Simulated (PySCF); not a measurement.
PySCF input (M06-L/def2-TZVPD):

```python
from pyscf import gto, scf, dft

mol = gto.M(
    atom='''
    C     0.01220741   -0.07367186   -1.09843497
    Cl   -0.00676974    0.02757824    0.64005061
    H    -0.00895604    1.00453448   -1.40635815
    H     0.96129142   -0.49472735   -1.43294956
    H    -0.91049423   -0.53660614   -1.45094277
    ''',
    basis='def2-tzvpd',
    charge=1,
    spin=1,
    verbose=4,
)

mf = dft.UKS(mol, xc='m06l').density_fit(auxbasis='def2-universal-jkfit')
mf.grids.level = 4
mf.conv_tol = 1e-9
mf.max_cycle = 100
mf.max_memory = 1500
mf.kernel()
if not mf.converged:
    mf = mf.newton()
    mf.kernel(mf.make_rdm1())
for _ in range(2):
    mo, _, stable, _ = mf.stability(return_status=True)
    if stable:
        break
    mf.kernel(mf.make_rdm1(mo, mf.mo_occ))
mf.analyze()
```

Output:

```
PySCF version 2.14.0

[INPUT] verbose = 4
[INPUT] num. atoms = 5
[INPUT] num. electrons = 25
[INPUT] charge = 1
[INPUT] spin (= nelec alpha-beta = 2S) = 1
[INPUT] symmetry False subgroup None
[INPUT] Mole.unit = angstrom
[INPUT] Symbol           X                Y                Z      unit          X                Y                Z       unit  Magmom
[INPUT]  1 C      0.012207410000  -0.073671860000  -1.098434970000 AA    0.023068661590  -0.139219638487  -2.075741258945 Bohr   0.0
[INPUT]  2 Cl    -0.006769740000   0.027578240000   0.640050610000 AA   -0.012792954535   0.052115320598   1.209520358761 Bohr   0.0
[INPUT]  3 H     -0.008956040000   1.004534480000  -1.406358150000 AA   -0.016924462761   1.898295049882  -2.657631736550 Bohr   0.0
[INPUT]  4 H      0.961291420000  -0.494727350000  -1.432949560000 AA    1.816577509694  -0.934899197832  -2.707882218716 Bohr   0.0
[INPUT]  5 H     -0.910494230000  -0.536606140000  -1.450942770000 AA   -1.720584732697  -1.014038641360  -2.741884457718 Bohr   0.0

nuclear repulsion = 52.1547914607261
number of shells = 44
number of NR pGTOs = 157
number of NR cGTOs = 110
basis = def2-tzvpd
ecp = {}

******** <class 'pyscf.df.df_jk.DFUKS'> ********
method = DFUKS
initial guess = minao
damping factor = 0
level_shift factor = 0
DIIS = <class 'pyscf.scf.diis.CDIIS'>
diis_start_cycle = 1
diis_space = 8
diis_damp = 0
SCF conv_tol = 1e-09
SCF conv_tol_grad = None
SCF max_cycles = 100
direct_scf = False
number electrons alpha = 13  beta = 12
XC library pyscf.dft.libxc version 7.1.2
    S. Lehtola, C. Steigemann, M. J. T. Oliveira, and M. A. L. Marques,  SoftwareX 7, 1–5 (2018)
XC functionals = m06l
    Y. Zhao and D. G. Truhlar,  J. Chem. Phys. 125, 194101 (2006)
    Y. Zhao and D. G. Truhlar,  J. Chem. Phys. 125, 194101 (2006)
    Y. Zhao and D. G. Truhlar,  Theor. Chem. Acc. 120, 215 (2008)
radial grids:
    Treutler-Ahlrichs [JCP 102, 346 (1995); DOI:10.1063/1.469408] (M4) radial grids

becke partition: Becke, JCP 88, 2547 (1988); DOI:10.1063/1.454033
pruning grids: <function nwchem_prune>
grids dens level: 4
symmetrized grids: False
atomic radii adjust function: <function treutler_atomic_radii_adjust>
small_rho_cutoff = 0
Set gradient conv threshold to 3.16228e-05
tot grids = 104424
init E= -500.091931365369
  alpha nocc = 13  HOMO = -0.326788518712423  LUMO = -0.0390873652946837
  beta  nocc = 12  HOMO = -0.334044197594324  LUMO = -0.326788518712422

WARN: HOMO -0.326788518712423 >= LUMO -0.326788518712422

[...]
  beta  nocc = 12  HOMO = -0.566105236309749  LUMO = -0.542276312647154
  HOMO = -0.56610523631  LUMO = -0.542276312647  gap/eV = 0.64842
Extra cycle  E= -499.716672538296  delta_E= -5.34e-12  |g|= 1.47e-06  |ddm|= 1.16e-05
converged SCF energy = -499.716672538296  <S^2> = 0.75377639  2S+1 = 2.0037728
uhf_internal: lowest eigs of H = [0.01610377 0.24276818 0.29725575]
<class 'pyscf.df.df_jk.DFUKS'> wavefunction is stable in the internal stability analysis
**** SCF Summaries ****
Total Energy =                        -499.716672538295711
Nuclear Repulsion Energy =              52.154791460726095
One-electron Energy =                 -783.594218606623372
Two-electron Energy =                  231.722754607601587
Two-electron Coulomb Energy =          266.183892267127248
DFT Exchange-Correlation Energy =      -34.461137659525654
HOMO-LUMO gap [eV] =                     0.648418040223998
**** MO energy ****
                             alpha | beta                alpha | beta
MO #1   energy= -101.54888358882   | -101.54185933098   occ= 1 | 1
MO #2   energy= -10.3888261476293  | -10.3874073830078  occ= 1 | 1
MO #3   energy= -9.77106371360443  | -9.76808786489386  occ= 1 | 1
MO #4   energy= -7.48578673003529  | -7.47238649041885  occ= 1 | 1
MO #5   energy= -7.47641261569647  | -7.47171824693957  occ= 1 | 1
MO #6   energy= -7.46565488663987  | -7.46203595693606  occ= 1 | 1
MO #7   energy= -1.16591661556686  | -1.12971202320165  occ= 1 | 1
MO #8   energy= -0.932888842521891 | -0.913732540529548 occ= 1 | 1
MO #9   energy= -0.714519085407483 | -0.695216234089907 occ= 1 | 1
MO #10  energy= -0.702072512495128 | -0.684219136263124 occ= 1 | 1
MO #11  energy= -0.700160145047757 | -0.67944392077327  occ= 1 | 1
MO #12  energy= -0.608030679733092 | -0.566105236309749 occ= 1 | 1
MO #13  energy= -0.584634826734609 | -0.542276312647154 occ= 1 | 0
MO #14  energy= -0.278701811815992 | -0.26446459078878  occ= 0 | 0
MO #15  energy= -0.185030551294542 | -0.178276327298544 occ= 0 | 0
MO #16  energy= -0.159591922711837 | -0.146211570827582 occ= 0 | 0
MO #17  energy= -0.138090306260687 | -0.135125979806321 occ= 0 | 0
MO #18  energy= -0.1143503275842   | -0.10798847454982  occ= 0 | 0
MO #19  energy= -0.109832415120418 | -0.101141262157184 occ= 0 | 0
MO #20  energy= -0.105300958046945 | -0.0995548804583142 occ= 0 | 0
MO #21  energy= -0.0881340719107739 | -0.085643518809699 occ= 0 | 0
MO #22  energy= -0.0583867279914884 | -0.0535592606120927 occ= 0 | 0
MO #23  energy= -0.0576616311748091 | -0.0417725213660484 occ= 0 | 0
MO #24  energy= -0.0466800892018684 | -0.0361983405307561 occ= 0 | 0
MO #25  energy= -0.0387853272823942 | -0.0322303249803577 occ= 0 | 0
MO #26  energy= -0.0109181980438133 | -0.00353834936473925 occ= 0 | 0
MO #27  energy= -0.000945066781856551 | 0.0138006184659708 occ= 0 | 0
MO #28  energy= 0.00456999521826619 | 0.016638807047896  occ= 0 | 0
MO #29  energy= 0.0390739818062384 | 0.0554094593832116 occ= 0 | 0
MO #30  energy= 0.0540368888140864 | 0.0569995404411541 occ= 0 | 0
MO #31  energy= 0.0571621307032172 | 0.061332328321339  occ= 0 | 0
MO #32  energy= 0.0805498811723497 | 0.0821553002833906 occ= 0 | 0
MO #33  energy= 0.101447262419607  | 0.112109196425833  occ= 0 | 0
MO #34  energy= 0.10658163559862   | 0.116461137829383  occ= 0 | 0
MO #35  energy= 0.117174962925719  | 0.120391007976314  occ= 0 | 0
MO #36  energy= 0.12344658432632   | 0.128956273106149  occ= 0 | 0
MO #37  energy= 0.158030166995894  | 0.16113240860674   occ= 0 | 0
MO #38  energy= 0.161136717631973  | 0.167771144482736  occ= 0 | 0
MO #39  energy= 0.166160110197062  | 0.17635707354336   occ= 0 | 0
MO #40  energy= 0.200245462394275  | 0.20432158934656   occ= 0 | 0
MO #41  energy= 0.205358793158624  | 0.209438858584548  occ= 0 | 0
MO #42  energy= 0.208311271616318  | 0.212494354956103  occ= 0 | 0
MO #43  energy= 0.24298463882051   | 0.256771366575485  occ= 0 | 0
MO #44  energy= 0.249700114666113  | 0.257676885824279  occ= 0 | 0
MO #45  energy= 0.306438664586663  | 0.323415959797382  occ= 0 | 0
MO #46  energy= 0.312866901948251  | 0.330856476242174  occ= 0 | 0
MO #47  energy= 0.324998857685646  | 0.342475201773916  occ= 0 | 0
MO #48  energy= 0.339207416073349  | 0.354584788744012  occ= 0 | 0
MO #49  energy= 0.354877116476856  | 0.359874214993374  occ= 0 | 0
MO #50  energy= 0.409167055904543  | 0.417891213471567  occ= 0 | 0
MO #51  energy= 0.445546896055617  | 0.460382541125375  occ= 0 | 0
MO #52  energy= 0.465426317597281  | 0.470986185942763  occ= 0 | 0
MO #53  energy= 0.473113865589157  | 0.47453687646173   occ= 0 | 0
MO #54  energy= 0.484643930829235  | 0.503480336916882  occ= 0 | 0
MO #55  energy= 0.519589388943763  | 0.524260841320015  occ= 0 | 0
MO #56  energy= 0.525637731208743  | 0.535894692030265  occ= 0 | 0
MO #57  energy= 0.626540535672755  | 0.644096951988918  occ= 0 | 0
MO #58  energy= 0.636298000990496  | 0.646464086965169  occ= 0 | 0
MO #59  energy= 0.771683196866191  | 0.778739646859871  occ= 0 | 0
MO #60  energy= 0.782452697585692  | 0.795944372505792  occ= 0 | 0
MO #61  energy= 0.849102531706809  | 0.855787347522917  occ= 0 | 0
MO #62  energy= 1.0591059492833    | 1.06997106423767   occ= 0 | 0
MO #63  energy= 1.28251661297515   | 1.31105343025316   occ= 0 | 0
MO #64  energy= 1.39783005488873   | 1.41671691826175   occ= 0 | 0
MO #65  energy= 1.43651480841829   | 1.44772769173931   occ= 0 | 0
MO #66  energy= 1.47598424994695   | 1.48704422062369   occ= 0 | 0
MO #67  energy= 1.49330761275354   | 1.51811490202666   occ= 0 | 0
MO #68  energy= 1.50837845231517   | 1.52738266151862   occ= 0 | 0
MO #69  energy= 1.53537834305412   | 1.54898614430531   occ= 0 | 0
MO #70  energy= 1.60272824364245   | 1.62021157768073   occ= 0 | 0
MO #71  energy= 1.62612260280159   | 1.64370063064045   occ= 0 | 0
MO #72  energy= 1.6390222794526    | 1.65249189881052   occ= 0 | 0
MO #73  energy= 1.68045703512326   | 1.6995757261965    occ= 0 | 0
MO #74  energy= 1.7040186638117    | 1.70108990588815   occ= 0 | 0
MO #75  energy= 1.73661729657022   | 1.75926539362484   occ= 0 | 0
MO #76  energy= 1.75264470533581   | 1.78857174489628   occ= 0 | 0
MO #77  energy= 1.7558629947567    | 1.81368020612025   occ= 0 | 0
MO #78  energy= 1.76543582503626   | 1.82324770352219   occ= 0 | 0
MO #79  energy= 1.81119147151222   | 1.83821378398743   occ= 0 | 0
MO #80  energy= 1.98434432351153   | 2.01367812430973   occ= 0 | 0
MO #81  energy= 2.03774749778315   | 2.04376896233911   occ= 0 | 0
MO #82  energy= 2.08428658950171   | 2.10136123093588   occ= 0 | 0
MO #83  energy= 2.11831493563554   | 2.1482587718245    occ= 0 | 0
MO #84  energy= 2.13893565203845   | 2.1547681270362    occ= 0 | 0
MO #85  energy= 2.14320681930212   | 2.1719842182342    occ= 0 | 0
MO #86  energy= 2.16130788284638   | 2.1813501023639    occ= 0 | 0
MO #87  energy= 2.22078015937102   | 2.22793574560797   occ= 0 | 0
MO #88  energy= 2.32570202140563   | 2.35973377838462   occ= 0 | 0
MO #89  energy= 2.38720629701588   | 2.39525624222241   occ= 0 | 0
MO #90  energy= 2.54395826144706   | 2.55735261542063   occ= 0 | 0
MO #91  energy= 2.56986523395152   | 2.57389989840507   occ= 0 | 0
MO #92  energy= 2.65760456641309   | 2.68828722408522   occ= 0 | 0
MO #93  energy= 2.83995805184668   | 2.86024202273125   occ= 0 | 0
MO #94  energy= 2.85064139750012   | 2.86190776396502   occ= 0 | 0
MO #95  energy= 2.93347521154921   | 2.94599604077979   occ= 0 | 0
MO #96  energy= 3.11901029797496   | 3.13799605552976   occ= 0 | 0
MO #97  energy= 3.16079126330442   | 3.18302986355463   occ= 0 | 0
MO #98  energy= 3.22494031434825   | 3.23200657762202   occ= 0 | 0
MO #99  energy= 3.40511790239594   | 3.41445502812032   occ= 0 | 0
MO #100 energy= 3.41518232154042   | 3.4181339163377    occ= 0 | 0
MO #101 energy= 3.45712950652242   | 3.48193753902901   occ= 0 | 0
MO #102 energy= 3.84394211224904   | 3.85564555409766   occ= 0 | 0
MO #103 energy= 3.8931616238508    | 3.91572045576897   occ= 0 | 0
MO #104 energy= 3.91673063317624   | 3.98946242067956   occ= 0 | 0
```
